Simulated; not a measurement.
# Mg(OH)2 (MgH₂O₂): one molecule under many settings

Aim: run Mg(OH)2 (MgH₂O₂) under a spread of inputs, and see what each costs and gives.

Computed with an electronic-structure code, Gaussian basis. Level: the settings change from run to run.

## Step 1: The molecule

An earlier r2SCAN-D4 in a triple-zeta def2 set relaxation fixed the geometry.

5 atoms, charge 0, spin multiplicity 1.

Atoms are counted from 1 here; the program's logs count them from 0.

Bond lengths: Mg1–O2 1.760 Å, Mg1–O4 1.760 Å, O2–H3 0.948 Å, O4–H5 0.948 Å. Angles: O2–Mg1–O4 177.7°, Mg1–O2–H3 168.4°, Mg1–O4–H5 168.4°.

## Step 2: BCCD(T)/def2-TZVP

Options: a point charge of 2.00 e beside it, 1 DIIS vectors.

Contents of in.yaml:

```yaml
crystal:
  periodic: [false, false, false]
  atoms:
    - {symbol: Mg, position_ang: [0.026881, 0.013899, -0.000498]}
    - {symbol: O, position_ang: [-0.151959, 0.498327, 1.681644]}
    - {symbol: H, position_ang: [-0.350948, 0.597987, 2.603502]}
    - {symbol: O, position_ang: [0.268792, -0.437966, -1.683819]}
    - {symbol: H, position_ang: [0.207234, -0.672247, -2.600829]}
basis:
  gaussian: {orbitals: def2-TZVP, point_charges: [{charge: 2.00, position_ang: [4.352, 0.286, -1.000]}]}
hamiltonian: {xc: {name: HF}}
correlation: {method: bccd_t, diis_vectors: 1}
scf: {omitted_lower_state_checks: [starts]}
```

On the command line:

```bash
$ dft run in.yaml --threads 4 --pin off --events-out ev --progress --plain --max-ram 3916MiB
```

What it wrote, cut to the lines that bear on the results:

```text
Functional definition: HF
  name "HF"
  cite "Fock, Z. Phys. 61, 126 (1930) doi:10.1007/BF01340294"
  parent pbe
[...]
786 factors; integrals over basis functions are off by at most 1.2e-3 eV
[...]
mean field -9541.98991392 eV, -350.6616615435 hartree, gradient 2.7e-6 eV, S^2 0.000000; 0 other end points of the search recorded, 0 dependent functions left out
3 core orbitals not correlated: weight in the atoms' cores, before any rotation towards them, 1.000 or more for the frozen orbitals, at most 0.000 for the correlated occupied ones
reference -9541.98991392 eV, -350.6616615435 hartree; 12, 12 occupied and 91, 91 virtual orbitals, 786 factors
second order -18.78520578 eV of doubles, -0.00000000 eV of singles
cycle   1  -18.54614559 eV  change    2.4e-1 eV  update   9.4e-2
[...]
cycle  14  -18.92055491 eV  change   -3.9e-6 eV  update   2.8e-5
perturbative correction -0.54683722 eV, -0.0200958972 hartree
Total energy: -9561.45730605 eV, -351.3770750088 hartree
Checks for a lower state left out: starts
```

Wall time 8.5 s (4 threads of Arm Neoverse N1, shared host); peak memory 0.56 GiB.

## Step 3: r2SCAN/6-31G

Set apart from the defaults: charge +1, multiplicity 2, the search for lower states set to light.

in.yaml: that of step 2 with these lines changed.

```diff
@@ -9,5 +9,6 @@
 basis:
-  gaussian: {orbitals: def2-TZVP, point_charges: [{charge: 2.00, position_ang: [4.352, 0.286, -1.000]}]}
-hamiltonian: {xc: {name: HF}}
-correlation: {method: bccd_t, diis_vectors: 1}
-scf: {omitted_lower_state_checks: [starts]}
+  gaussian: {orbitals: 6-31G}
+total_charge: 1
+magnetization: {spin_polarized: true, initial_magnetization: 1}
+hamiltonian: {xc: {name: r2SCAN}}
+scf: {lower_state_search: light}
```

The command is unchanged.

What it wrote, cut to the lines that bear on the results:

```text
Functional definition: r2SCAN
  name "r2SCAN"
  cite "Furness, Kaplan, Ning, Perdew & Sun, J. Phys. Chem. Lett. 11, 8208 (2020) doi:10.1021/acs.jpclett.0c02405"
  cite "Furness, Kaplan, Ning, Perdew & Sun, J. Phys. Chem. Lett. 11, 9248 (2020) doi:10.1021/acs.jpclett.0c03077"
  parent r2scan
[...]
350 factors; integrals over basis functions are off by at most 3.2e-4 eV
[...]
mean field -9559.41931971 eV, -351.3021803923 hartree, gradient 3.1e-6 eV, S^2 0.757395; 7 other end points of the search recorded, 0 dependent functions left out
reference -9559.41934396 eV, -351.3021812832 hartree; 15, 14 occupied and 20, 21 virtual orbitals, 350 factors
Total energy: -9559.41934396 eV, -351.3021812832 hartree
```

Wall time 15 s (4 threads of Arm Neoverse N1, shared host).

⟨S²⟩ 0.757.

## Step 4: PBE/6-31++G**

Set apart from the defaults: high accuracy, the search for lower states set to off.

in.yaml: that of step 3 with these lines changed.

```diff
@@ -9,6 +9,5 @@
 basis:
-  gaussian: {orbitals: 6-31G}
-total_charge: 1
-magnetization: {spin_polarized: true, initial_magnetization: 1}
-hamiltonian: {xc: {name: r2SCAN}}
-scf: {lower_state_search: light}
+  gaussian: {orbitals: "6-31++G**"}
+hamiltonian: {xc: {name: PBE}}
+accuracy: high
+scf: {lower_state_search: off}
```

Same command.

What it wrote, cut to the lines that bear on the results:

```text
Functional definition: PBE
  name "PBE"
  cite "Perdew, Burke & Ernzerhof, Phys. Rev. Lett. 77, 3865 (1996) doi:10.1103/PhysRevLett.77.3865"
  parent pbe
[...]
1215 factors; integrals over basis functions are off by at most 3.2e-9 eV
[...]
mean field -9565.29930706 eV, -351.5182659418 hartree, gradient 3.0e-8 eV, S^2 0.000000; 0 other end points of the search recorded, 0 dependent functions left out
reference -9565.29931512 eV, -351.5182662378 hartree; 15, 15 occupied and 58, 58 virtual orbitals, 1215 factors
Total energy: -9565.29931512 eV, -351.5182662378 hartree
Checks for a lower state left out: stability, starts, cluster_reference, orbital_swaps, neighbouring_geometries, increment
```

Wall time 1.2 s (4 threads of Arm Neoverse N1, shared host).

## Step 5: PBE-QIDH/def2-mTZVP

Set apart from the defaults: charge -1, multiplicity 2, density fitting with def2-universal-jkfit, a grid of angular degree 47.

in.yaml: that of step 4 with these lines changed.

```diff
@@ -9,5 +9,5 @@
 basis:
-  gaussian: {orbitals: "6-31++G**"}
-hamiltonian: {xc: {name: PBE}}
-accuracy: high
-scf: {lower_state_search: off}
+  gaussian: {orbitals: def2-mTZVP, fitting: {mean_field: def2-universal-jkfit}, final_grid: {core_spheres: 20, valence_spheres: 16, degree: 47}}
+total_charge: -1
+magnetization: {spin_polarized: true, initial_magnetization: 1}
+hamiltonian: {xc: {name: PBE-QIDH}}
```

Launched as before.

What it wrote, cut to the lines that bear on the results:

```text
Functional definition: PBE-QIDH
  name "PBE-QIDH"
  cite "Brémond, Sancho-García, Pérez-Jiménez & Adamo, J. Chem. Phys. 141, 031101 (2014) doi:10.1063/1.4890314"
  cite "Perdew, Burke & Ernzerhof, Phys. Rev. Lett. 77, 3865 (1996) doi:10.1103/PhysRevLett.77.3865"
[...]
302 factors; integrals over basis functions are off by at most 8.8e-1 eV
[...]
mean field -9558.01035654 eV, -351.2504019508 hartree, gradient 8.9e-6 eV, S^2 0.750524; 0 other end points of the search recorded, 0 dependent functions left out
3 core orbitals not correlated: weight in the atoms' cores, before any rotation towards them, 1.000 or more for the frozen orbitals, at most 0.000 for the correlated occupied ones
reference -9558.01037248 eV, -351.2504025364 hartree; 13, 12 occupied and 52, 53 virtual orbitals, 302 factors
second order -15.86754004 eV of doubles, -0.00000000 eV of singles
Total energy: -9563.29955249 eV, -351.4447763167 hartree
```

It took 1.6 s on 4 threads of Arm Neoverse N1, shared host.

⟨S²⟩ 0.751.

## Step 6: The runs in one table

```
              level  charge  multiplicity               geometry  functions  energy (eV)   time
  BCCD(T)/def2-TZVP       0             1  relaxed, point charge        106    -9561.457  8.5 s
       r2SCAN/6-31G       1             2                relaxed         35    -9559.419   15 s
      PBE/6-31++G**       0             1                relaxed         73    -9565.299  1.2 s
PBE-QIDH/def2-mTZVP      -1             2                relaxed         68    -9563.300  1.6 s
```

## Step 7: What came out

| quantity | value |
| --- | --- |
| runs | 4 |
| quickest | PBE/6-31++G**, 1.2 s |
| slowest | r2SCAN/6-31G, 15 s |

In words: The runs differ in state or geometry as well as level, so their energies can't be set against each other. Run time spans a factor of 12, from PBE/6-31++G** to r2SCAN/6-31G. The jobs differ in tasks and options as well as level.
